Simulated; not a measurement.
## Point defect: S vacancy in WS2

All numbers below come from DFT PBEsol, scalar-relativistic, plane waves, PAW. Run with 420 eV cutoff, 2×2×2 k-mesh, Gaussian smearing of 0.01 eV, collinear spin in charge -1 alone.

Host crystal, relaxed:

```
W S
1.0
     3.14608    0.00000    0.00000
    -1.57304    2.72459    0.00000
     0.00000    0.00000   12.70460
W S
2 4
Direct
  0.33333 0.66667 0.25000
  0.66667 0.33333 0.75000
  0.33333 0.66667 0.62660
  0.66667 0.33333 0.12660
  0.33333 0.66667 0.87340
  0.66667 0.33333 0.37340
```

Supercell of 42 atoms, rows in host cell vectors: 1 -2 0; -3 -1 0; 0 0 -1. Atoms relax at the host's cell from a start displaced at random by 0.06 Å near the defect, so other minima may exist. The cell is small, so energies carry finite-size errors of tenths of an eV. The host's Kohn–Sham gap is 1.10 eV. Atoms are taken from and returned to the elements' standard states. Charged cells are corrected for image charges with the computed static dielectric tensor (mean 10.8) and aligned with the host's potential at far atoms (alignment terms reach 0.45 eV; the program doubts the alignment in some charges, where it is up to 0.45 eV). No band-filling term is added, and the Fermi level counts from the host's valence band top.

Spin-orbit coupling is left out, which matters for the bands and energies of heavy elements.

Defect: S vacancy set at (0.333, 0.667, 0.627) of the host cell. Before relaxation its nearest neighbours are 3 W at 2.40 Å.

| charge | E_f at the valence band top (eV) | over the neutral state (eV) | moment (μB) | largest move (Å) | atoms near the site |
| --- | --- | --- | --- | --- | --- |
| 0 | 3.07 | 0.00 | 0.00 | 0.07 | 1 W at 2.36 Å, 2 W at 2.37 Å |
| -1 | 4.31 | 1.24 | 0.25 | 0.10 | 1 W at 2.33 Å, 1 W at 2.37 Å, 1 W at 2.41 Å |

Among the charges computed the stable one is 0 at the valence band top and stays so across the gap. In charge -1 the extra carrier would gain by moving to a band edge of the host, so it isn't bound in the gap. In charge -1 the cell has partly filled bands: a level of the defect may be part filled, the carrier may sit in the host's bands, or levels may cross between the k points, so transitions that involve it are doubtful. Without the alignment that the program doubts, the level (0/-1) would lie at 0.79 eV, inside the gap, so these runs don't decide whether the defect changes charge there. Fractional moments come from partly filled bands of the small cell.

Cost: 3 runs of about 57 core-minutes in all, on Arm Neoverse V1 (shared hosts).